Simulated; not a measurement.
Q: Ge (diamond, space group No. 227) is relaxed with the unnamed program at the r²SCAN level (PAW). What lattice parameters of the conventional cell result?

A: a = 5.673 Å.

Q: Is it a metal or does it have a gap at this level?

A: A gap of 0.36 eV, direct.

Measured, for comparison: gap (eV) 0.79 [static lattice; as given in Anna Miglio, Véronique Brousseau-Couture, Emile Godbout et al., npj Computational Materials (2020), arXiv:2011.12765] against 0.36 (the measured gap is indirect, Γ to L; the calculated one is direct, at Γ); a (Å) 5.644 [static lattice; 0 K; as given in Daniel Mejia-Rodriguez, S. B. Trickey, Physical review. B. (2018), arXiv:1807.09216] against 5.673. The calculation is for a static lattice.

Space group Fd-3m (diamond). Symmetry was held in the r²SCAN relaxation; phonons on a q-mesh show no instability. Spin–orbit coupling is left out.

Potentials: the later of the program's two PAW sets.
